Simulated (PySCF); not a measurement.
# fluoroacetonitrile (C2H2FN): NMR shifts and spin-spin couplings in gas and solvents

Aim: compute the NMR shifts and spin-spin couplings of fluoroacetonitrile (C2H2FN) (`N#CCF`), and see what a dielectric continuum does where one was used.

Programs: PySCF 2.14.0, with density-fitted response routines of our own. Each step states its level of theory. These are calculated values for one molecule, in the gas phase or a continuum, unless marked as measured. Atoms count from 0, in the outputs and in this text.

**The experiment to reproduce.**

University of Colorado NMR facility, 19F NMR Reference Standards reports: ¹⁹F shift of F3 against CFCl3 (phase not stated) -251 ppm.

How close the calculation comes is told below.

### 1 The molecule as given

6 atoms, charge 0, multiplicity 1; geometry from: GFN2-xTB. The atoms were then displaced at random by about 0.01 Å, so the start is not that level's minimum.

Bonds of the start (Å): N0–C1 1.17, C1–C2 1.46, C2–F3 1.35, C2–H4 1.09, C2–H5 1.08.

### 2 Optimising the geometry at PBE0-D3(BJ)/def2-TZVP

The job: settings as JSON, then the geometry in Å.

```
{"job": {"xc": "PBE0", "basis": "def2-TZVP", "d3": "d3bj", "grid": 2, "shake": 0.01, "kind": "geom"}, "charge": 0, "multiplicity": 1}
N      2.145120     0.025450    -0.040090
C      0.979220    -0.002910    -0.024920
C     -0.483810    -0.068340    -0.004150
F     -0.984840     1.188020     0.027880
H     -0.797630    -0.603160     0.896120
H     -0.833900    -0.569080    -0.899510
```

Started as:

```console
$ OMP_NUM_THREADS=1 python probes_run.py task.json out
```

One launch serves the whole session: the jobs run in the order shown.

Standard output:

```text
step   0  E = -231.81614864  max force = 0.042558
step   1  E = -231.81374821  max force = 0.020913
step   2  E = -231.81573685  max force = 0.010843
step   3  E = -231.81714483  max force = 0.007154
step   4  E = -231.81733463  max force = 0.002456
step   5  E = -231.81734445  max force = 0.000918
step   6  E = -231.81734607  max force = 0.000220
optimisation converged
```

It took 52 s on 1 thread of Arm Neoverse N1, shared host; peak memory 0.54 GiB.

The steps of the relaxation: (the energy doesn't fall at every step)

```
step  energy from step 0 (eV)  largest force component (eV/Å)
   0                   0.0000                          2.1884
   1                   0.0653                          1.0754
   2                   0.0112                          0.5576
   3                  -0.0271                          0.3679
   4                  -0.0323                          0.1263
   5                  -0.0325                          0.0472
   6                  -0.0326                          0.0113
```

Distances of close pairs at the start and the end, largest changes first:

```
 bond  before (Å)  after (Å)  change (Å)
N0–C1       1.166      1.148      -0.018
C2–F3       1.353      1.368      +0.015
C2–H5       1.084      1.093      +0.010
C1–C2       1.465      1.461      -0.004
C2–H4       1.093      1.093      +0.000
```

The final coordinates are the input of the step that follows.

```
                         at the end point                 value
  point group (found at 0.08 Å tolerance)                    Cs
rotational constants (GHz, main isotopes)  37.218, 4.808, 4.376
                        dipole moment (D)                  3.25
```

### 3 NMR shieldings: PBE0/pcSseg-2

The job: settings as JSON, then the geometry in Å.

```
{"job": {"kind": "nmr", "xc": "PBE0", "basis": "pcSseg-2"}, "charge": 0, "multiplicity": 1}
N      2.102126     0.344393    -0.160089
C      0.973251     0.151180    -0.078833
C     -0.456305    -0.131582     0.025657
F     -1.177324     1.029722     0.089915
H     -0.642415    -0.719655     0.928578
H     -0.776024    -0.703455    -0.849820
```

With the program's defaults for keys left out, this is: GIAO PBE0/pcSseg-2 NMR shielding, non-relativistic, gas phase.

Standard output:

```text
coarse grid: 5560 points
cycle   1  E = -231.7415535430  dE =  4.669e-01  |g| = 5.956e-01  |ddm| = 1.713e+00
cycle   2  E = -231.5306215671  dE =  2.109e-01  |g| = 1.188e+00  |ddm| = 8.983e-01
cycle   3  E = -231.8053030580  dE = -2.747e-01  |g| = 1.610e-01  |ddm| = 6.449e-01
cycle   4  E = -231.8094511781  dE = -4.148e-03  |g| = 6.695e-02  |ddm| = 1.094e-01
cycle   5  E = -231.8102625004  dE = -8.113e-04  |g| = 9.330e-03  |ddm| = 3.727e-02
cycle   6  E = -231.8102790344  dE = -1.653e-05  |g| = 2.212e-03  |ddm| = 8.297e-03
cycle   7  E = -231.8102800803  dE = -1.046e-06  |g| = 3.841e-04  |ddm| = 1.733e-03
final grid: 55760 points
cycle   8  E = -231.8135734113  dE = -5.182e-05  |g| = 4.579e-03  |ddm| = 3.139e-02
cycle   9  E = -231.8135725106  dE =  9.007e-07  |g| = 5.482e-03  |ddm| = 6.224e-03
cycle  10  E = -231.8135778158  dE = -5.305e-06  |g| = 8.656e-04  |ddm| = 2.803e-03
cycle  11  E = -231.8135779280  dE = -1.122e-07  |g| = 1.895e-04  |ddm| = 7.026e-04
cycle  12  E = -231.8135779333  dE = -5.221e-09  |g| = 5.112e-05  |ddm| = 1.234e-04
cycle  13  E = -231.8135779335  dE = -2.209e-10  |g| = 3.907e-05  |ddm| = 4.795e-05
cycle  14  E = -231.8135779338  dE = -3.092e-10  |g| = 8.297e-06  |ddm| = 2.086e-05
converged SCF energy = -231.8135779338

GIAO shielding tensors (ppm)
atom      isotropic    diamagn.    paramagn.     s11        s22        s33       span
  0 N      -54.338     332.023    -386.361   -230.204   -203.112    270.303    500.507
  1 C       63.135     264.356    -201.221    -52.973    -51.925    294.304    347.277
  2 C      115.269     237.989    -122.720     83.906     88.728    173.172     89.266
  3 F      431.885     465.536     -33.651    403.074    410.169    482.411     79.336
  4 H       26.622      28.020      -1.397     22.846     26.625     30.397      7.551
  5 H       26.625      28.001      -1.377     22.847     26.625     30.402      7.554
```

Wall time 16 s (1 thread of Arm Neoverse N1, shared host); peak memory 0.65 GiB.

Shifts follow as δ = σ(reference) − σ, with reference shieldings (ppm) from runs at the same level and on the same kind of geometry: ¹H TMS 31.52, ¹³C TMS 186.0, ¹⁹F CFCl3 174.3, ¹⁵N NH3 263.8. The references are single molecules in the gas phase, so shifts against H2O, NH3, PH3, H3PO4 or CFCl3 are not on the usual liquid scales and can be off by tens of ppm. Atoms listed in one row are averaged.

```
 atoms                                         environment  σ (ppm)  δ (ppm)  measured
    C1                                      nitrile carbon     63.1    122.9         –
    C2                 sp3 CH2 bonded to F, α to a nitrile    115.3     70.8         –
H4, H5  hydrogen on an sp3 CH2 bonded to F, α to a nitrile    26.62     4.90         –
    N0                                    nitrile nitrogen    -54.3    318.1         –
    F3                           fluorine on an sp3 carbon    431.9   -257.6    -251.0
```

Sources of the measured values: University of Colorado NMR facility, 19F NMR Reference Standards, against CFCl3.

Charges from the same density, by scheme (e):

```
atoms  Mulliken    IAO  Hirshfeld  ESP fit
   N0     -0.12  -0.21      -0.20    -0.42
   C1     -0.03   0.13       0.08     0.34
   C2      0.29   0.01       0.06     0.03
   F3     -0.27  -0.30      -0.10    -0.18
```

Mayer bond orders: N0–C1 3.03, C1–C2 0.98, C2–F3 0.94.

### 4 NMR shieldings: KT3/pcSseg-2

Settings changed since step 3:

```diff
@@ -1,2 +1,2 @@
-{"job": {"kind": "nmr", "xc": "PBE0", "basis": "pcSseg-2"}, "charge": 0, "multiplicity": 1}
+{"job": {"kind": "nmr", "xc": "KT3", "basis": "pcSseg-2", "pop": false}, "charge": 0, "multiplicity": 1}
 N      2.102126     0.344393    -0.160089
```

With the program's defaults for keys left out, this is: GIAO KT3/pcSseg-2 NMR shielding, non-relativistic, gas phase.

Standard output:

```text
coarse grid: 5560 points
cycle   1  E = -235.2029981463  dE =  4.529e-01  |g| = 7.217e-01  |ddm| = 1.705e+00
cycle   2  E = -234.7048789413  dE =  4.981e-01  |g| = 1.708e+00  |ddm| = 1.688e+00
cycle   3  E = -235.2693386990  dE = -5.645e-01  |g| = 3.393e-01  |ddm| = 1.303e+00
cycle   4  E = -235.2926465624  dE = -2.331e-02  |g| = 1.107e-01  |ddm| = 2.356e-01
cycle   5  E = -235.2948853479  dE = -2.239e-03  |g| = 2.981e-02  |ddm| = 8.693e-02
cycle   6  E = -235.2950897650  dE = -2.044e-04  |g| = 3.885e-03  |ddm| = 2.908e-02
cycle   7  E = -235.2950931486  dE = -3.384e-06  |g| = 5.745e-04  |ddm| = 3.903e-03
final grid: 55760 points
cycle   8  E = -235.3004212930  dE = -2.537e-04  |g| = 1.858e-02  |ddm| = 1.422e-01
cycle   9  E = -235.3002841349  dE =  1.372e-04  |g| = 3.444e-02  |ddm| = 2.893e-02
cycle  10  E = -235.3004656121  dE = -1.815e-04  |g| = 4.248e-03  |ddm| = 2.057e-02
cycle  11  E = -235.3004689877  dE = -3.376e-06  |g| = 1.828e-03  |ddm| = 2.822e-03
cycle  12  E = -235.3004696528  dE = -6.652e-07  |g| = 3.128e-04  |ddm| = 9.418e-04
cycle  13  E = -235.3004696748  dE = -2.194e-08  |g| = 7.553e-05  |ddm| = 2.377e-04
cycle  14  E = -235.3004696760  dE = -1.269e-09  |g| = 1.123e-05  |ddm| = 5.380e-05
cycle  15  E = -235.3004696761  dE = -2.433e-11  |g| = 2.356e-06  |ddm| = 9.318e-06
converged SCF energy = -235.3004696761

GIAO shielding tensors (ppm)
atom      isotropic    diamagn.    paramagn.     s11        s22        s33       span
  0 N      -30.369     331.882    -362.251   -192.051   -170.271    271.214    463.265
  1 C       71.643     262.983    -191.340    -38.356    -36.824    290.109    328.464
  2 C      112.750     238.937    -126.187     82.423     86.438    169.390     86.967
  3 F      412.698     467.553     -54.855    377.381    402.331    458.382     81.001
  4 H       26.618      28.522      -1.905     22.855     26.697     30.301      7.447
  5 H       26.620      28.499      -1.879     22.856     26.697     30.307      7.450
```

Run time: 18 s. Hardware: 1 thread of Arm Neoverse N1, shared host; peak memory 0.62 GiB.

This run: δ C1 111.6, C2 70.5, N0 291.4, F3 -267.2, H4 5.01 ppm (means over like atoms).

### 5 NMR shieldings: wB97X-D/pcSseg-2

Settings changed since step 4:

```diff
@@ -1,2 +1,2 @@
-{"job": {"kind": "nmr", "xc": "KT3", "basis": "pcSseg-2", "pop": false}, "charge": 0, "multiplicity": 1}
+{"job": {"kind": "nmr", "xc": "wB97X-D", "basis": "pcSseg-2", "pop": false}, "charge": 0, "multiplicity": 1}
 N      2.102126     0.344393    -0.160089
```

Method: GIAO wB97X-D/pcSseg-2 NMR shielding, non-relativistic, gas phase.

Standard output:

```text
coarse grid: 5560 points
cycle   1  E = -231.8782956182  dE =  5.120e-01  |g| = 7.194e-01  |ddm| = 1.699e+00
cycle   2  E = -231.7636400872  dE =  1.147e-01  |g| = 1.091e+00  |ddm| = 8.004e-01
cycle   3  E = -231.9843844700  dE = -2.207e-01  |g| = 8.887e-02  |ddm| = 5.217e-01
cycle   4  E = -231.9852960532  dE = -9.116e-04  |g| = 5.688e-02  |ddm| = 6.341e-02
cycle   5  E = -231.9858718568  dE = -5.758e-04  |g| = 8.845e-03  |ddm| = 3.183e-02
cycle   6  E = -231.9858856463  dE = -1.379e-05  |g| = 2.268e-03  |ddm| = 6.805e-03
cycle   7  E = -231.9858869398  dE = -1.294e-06  |g| = 4.386e-04  |ddm| = 2.396e-03
final grid: 55760 points
cycle   8  E = -231.9915441357  dE = -1.287e-04  |g| = 9.092e-03  |ddm| = 5.039e-02
cycle   9  E = -231.9915399409  dE =  4.195e-06  |g| = 1.083e-02  |ddm| = 8.716e-03
cycle  10  E = -231.9915566199  dE = -1.668e-05  |g| = 9.669e-04  |ddm| = 4.481e-03
cycle  11  E = -231.9915566781  dE = -5.825e-08  |g| = 8.447e-04  |ddm| = 9.063e-04
cycle  12  E = -231.9915568208  dE = -1.427e-07  |g| = 9.398e-05  |ddm| = 4.553e-04
cycle  13  E = -231.9915568229  dE = -2.114e-09  |g| = 1.821e-05  |ddm| = 9.163e-05
cycle  14  E = -231.9915568231  dE = -1.552e-10  |g| = 3.273e-06  |ddm| = 3.224e-05
converged SCF energy = -231.9915568231

GIAO shielding tensors (ppm)
atom      isotropic    diamagn.    paramagn.     s11        s22        s33       span
  0 N      -54.301     330.914    -385.215   -231.073   -204.407    272.578    503.650
  1 C       62.660     264.380    -201.719    -54.166    -53.405    295.552    349.718
  2 C      115.310     237.938    -122.628     83.985     88.734    173.212     89.227
  3 F      433.324     465.102     -31.779    404.800    411.609    483.562     78.761
  4 H       26.778      27.963      -1.185     23.021     26.765     30.548      7.526
  5 H       26.778      27.940      -1.162     23.021     26.765     30.548      7.527
```

Run time: 16 s. Hardware: 1 thread of Arm Neoverse N1, shared host; peak memory 0.72 GiB.

This run: δ C1 123.6, C2 71.0, N0 316.5, F3 -248.4, H4 4.86 ppm (means over like atoms).

### 6 NMR shieldings: B97-2/pcSseg-2

Settings changed since step 5:

```diff
@@ -1,2 +1,2 @@
-{"job": {"kind": "nmr", "xc": "wB97X-D", "basis": "pcSseg-2", "pop": false}, "charge": 0, "multiplicity": 1}
+{"job": {"kind": "nmr", "xc": "B97-2", "basis": "pcSseg-2", "pop": false}, "charge": 0, "multiplicity": 1}
 N      2.102126     0.344393    -0.160089
```

Method: GIAO B97-2/pcSseg-2 NMR shielding, non-relativistic, gas phase.

Standard output:

```text
coarse grid: 5560 points
cycle   1  E = -231.9126198347  dE =  4.623e-01  |g| = 6.284e-01  |ddm| = 1.719e+00
cycle   2  E = -231.6636525101  dE =  2.490e-01  |g| = 1.276e+00  |ddm| = 9.764e-01
cycle   3  E = -231.9804726734  dE = -3.168e-01  |g| = 1.841e-01  |ddm| = 7.178e-01
cycle   4  E = -231.9862778637  dE = -5.805e-03  |g| = 6.878e-02  |ddm| = 1.234e-01
cycle   5  E = -231.9871450716  dE = -8.672e-04  |g| = 1.062e-02  |ddm| = 4.092e-02
cycle   6  E = -231.9871681348  dE = -2.306e-05  |g| = 2.101e-03  |ddm| = 9.857e-03
cycle   7  E = -231.9871690660  dE = -9.312e-07  |g| = 4.099e-04  |ddm| = 1.717e-03
final grid: 55760 points
cycle   8  E = -231.9874136330  dE = -5.955e-05  |g| = 5.696e-03  |ddm| = 4.967e-02
cycle   9  E = -231.9874072058  dE =  6.427e-06  |g| = 8.330e-03  |ddm| = 6.943e-03
cycle  10  E = -231.9874176384  dE = -1.043e-05  |g| = 1.523e-03  |ddm| = 4.526e-03
cycle  11  E = -231.9874180784  dE = -4.399e-07  |g| = 5.389e-04  |ddm| = 9.350e-04
cycle  12  E = -231.9874181305  dE = -5.216e-08  |g| = 1.156e-04  |ddm| = 2.566e-04
cycle  13  E = -231.9874181335  dE = -2.971e-09  |g| = 1.846e-05  |ddm| = 7.161e-05
cycle  14  E = -231.9874181336  dE = -6.378e-11  |g| = 2.927e-06  |ddm| = 1.101e-05
converged SCF energy = -231.9874181336

GIAO shielding tensors (ppm)
atom      isotropic    diamagn.    paramagn.     s11        s22        s33       span
  0 N      -47.390     332.380    -379.769   -220.046   -194.399    272.276    492.323
  1 C       65.077     264.840    -199.763    -49.530    -48.611    293.372    342.902
  2 C      115.010     238.603    -123.594     84.244     88.764    172.021     87.777
  3 F      429.085     466.210     -37.125    400.084    410.386    476.785     76.701
  4 H       26.736      28.144      -1.408     22.981     26.748     30.479      7.498
  5 H       26.738      28.123      -1.385     22.983     26.748     30.483      7.501
```

It took 13 s on 1 thread of Arm Neoverse N1, shared host; peak memory 0.67 GiB.

This run: δ C1 120.3, C2 70.4, N0 309.1, F3 -253.1, H4 4.90 ppm (means over like atoms).

### 7 Shielding tensors: WP04/pcSseg-2 in chloroform

Settings changed since step 6:

```diff
@@ -1,2 +1,2 @@
-{"job": {"kind": "nmr", "xc": "B97-2", "basis": "pcSseg-2", "pop": false}, "charge": 0, "multiplicity": 1}
+{"job": {"kind": "nmr", "xc": "WP04", "basis": "pcSseg-2", "pop": false, "solvent": "chloroform"}, "charge": 0, "multiplicity": 1}
 N      2.102126     0.344393    -0.160089
```

Level: GIAO WP04/pcSseg-2 NMR shielding, non-relativistic, IEF-PCM chloroform.

Standard output:

```text
coarse grid: 5560 points
cycle   1  E = -236.6586418001  dE =  4.541e-01  |g| = 8.918e-01  |ddm| = 1.653e+00
cycle   2  E = -236.2166769694  dE =  4.420e-01  |g| = 1.738e+00  |ddm| = 1.238e+00
cycle   3  E = -236.7664425558  dE = -5.498e-01  |g| = 3.163e-01  |ddm| = 9.430e-01
cycle   4  E = -236.7863141569  dE = -1.987e-02  |g| = 1.047e-01  |ddm| = 1.989e-01
cycle   5  E = -236.7881411296  dE = -1.827e-03  |g| = 2.544e-02  |ddm| = 6.391e-02
cycle   6  E = -236.7882774510  dE = -1.363e-04  |g| = 2.667e-03  |ddm| = 2.039e-02
cycle   7  E = -236.7882786155  dE = -1.165e-06  |g| = 4.494e-04  |ddm| = 1.542e-03
final grid: 55760 points
cycle   8  E = -236.7952032532  dE = -7.971e-05  |g| = 6.168e-03  |ddm| = 4.109e-02
cycle   9  E = -236.7951960802  dE =  7.173e-06  |g| = 9.001e-03  |ddm| = 7.649e-03
cycle  10  E = -236.7952100850  dE = -1.400e-05  |g| = 2.192e-03  |ddm| = 4.235e-03
cycle  11  E = -236.7952108538  dE = -7.688e-07  |g| = 9.497e-04  |ddm| = 1.415e-03
cycle  12  E = -236.7952110247  dE = -1.709e-07  |g| = 2.670e-04  |ddm| = 5.353e-04
cycle  13  E = -236.7952110371  dE = -1.246e-08  |g| = 4.128e-05  |ddm| = 1.551e-04
cycle  14  E = -236.7952110374  dE = -3.037e-10  |g| = 1.065e-05  |ddm| = 3.390e-05
converged SCF energy = -236.7952110374

GIAO shielding tensors (ppm)
atom      isotropic    diamagn.    paramagn.     s11        s22        s33       span
  0 N      -41.859     329.217    -371.077   -214.709   -189.322    278.453    493.162
  1 C       52.551     262.986    -210.435    -68.329    -66.411    292.394    360.723
  2 C       99.860     239.308    -139.447     67.692     74.052    157.837     90.145
  3 F      423.072     470.044     -46.972    387.282    415.975    465.957     78.675
  4 H       26.671      27.971      -1.300     23.105     26.603     30.305      7.200
  5 H       26.673      27.949      -1.275     23.107     26.603     30.310      7.203
```

Run time: 13 s. Hardware: 1 thread of Arm Neoverse N1, shared host; peak memory 0.73 GiB.

Key values: δ C1 122.6, C2 75.2, N0 291.9, F3 -244.1, H4 5.20 ppm (means over like atoms).

### 8 Nuclear shieldings: wB97X-D/pcSseg-2 in chloroform

The job: settings as JSON, then the geometry in Å.

```
{"job": {"kind": "nmr", "xc": "wB97X-D", "basis": "pcSseg-2", "pop": false, "solvent": "chloroform"}, "charge": 0, "multiplicity": 1}
N      2.102126     0.344393    -0.160089
C      0.973251     0.151180    -0.078833
C     -0.456305    -0.131582     0.025657
F     -1.177324     1.029722     0.089915
H     -0.642415    -0.719655     0.928578
H     -0.776024    -0.703455    -0.849820
```

Level: GIAO wB97X-D/pcSseg-2 NMR shielding, non-relativistic, IEF-PCM chloroform.

Standard output:

```text
coarse grid: 5560 points
cycle   1  E = -231.8979218295  dE =  4.925e-01  |g| = 6.881e-01  |ddm| = 1.699e+00
cycle   2  E = -231.8210314231  dE =  7.689e-02  |g| = 9.760e-01  |ddm| = 6.863e-01
cycle   3  E = -231.9926880586  dE = -1.717e-01  |g| = 7.297e-02  |ddm| = 4.431e-01
cycle   4  E = -231.9933261152  dE = -6.381e-04  |g| = 4.741e-02  |ddm| = 5.367e-02
cycle   5  E = -231.9937284595  dE = -4.023e-04  |g| = 8.724e-03  |ddm| = 2.768e-02
cycle   6  E = -231.9937413767  dE = -1.292e-05  |g| = 2.088e-03  |ddm| = 6.263e-03
cycle   7  E = -231.9937424561  dE = -1.079e-06  |g| = 3.383e-04  |ddm| = 2.338e-03
final grid: 55760 points
cycle   8  E = -231.9992916890  dE = -1.300e-04  |g| = 9.102e-03  |ddm| = 5.237e-02
cycle   9  E = -231.9992883764  dE =  3.313e-06  |g| = 1.064e-02  |ddm| = 8.748e-03
cycle  10  E = -231.9993043623  dE = -1.599e-05  |g| = 7.893e-04  |ddm| = 4.278e-03
cycle  11  E = -231.9993043901  dE = -2.781e-08  |g| = 7.589e-04  |ddm| = 8.406e-04
cycle  12  E = -231.9993045057  dE = -1.156e-07  |g| = 9.130e-05  |ddm| = 4.239e-04
cycle  13  E = -231.9993045077  dE = -2.069e-09  |g| = 1.979e-05  |ddm| = 8.973e-05
cycle  14  E = -231.9993045079  dE = -1.857e-10  |g| = 3.275e-06  |ddm| = 3.603e-05
converged SCF energy = -231.9993045079

GIAO shielding tensors (ppm)
atom      isotropic    diamagn.    paramagn.     s11        s22        s33       span
  0 N      -37.362     332.096    -369.458   -207.201   -180.027    275.142    482.343
  1 C       58.805     263.975    -205.169    -60.128    -58.254    294.798    354.926
  2 C      114.399     238.466    -124.067     81.738     88.262    173.197     91.459
  3 F      439.939     465.860     -25.921    411.236    415.808    492.773     81.537
  4 H       26.412      27.452      -1.040     22.669     26.307     30.260      7.591
  5 H       26.411      27.428      -1.017     22.668     26.306     30.260      7.591
```

Run time: 16 s. Hardware: 1 thread of Arm Neoverse N1, shared host; peak memory 0.73 GiB.

Key values: δ C1 128.3, C2 72.7, N0 301.9, F3 -252.8, H4 5.20 ppm (means over like atoms).

(Part 1 of 2 ends here.)
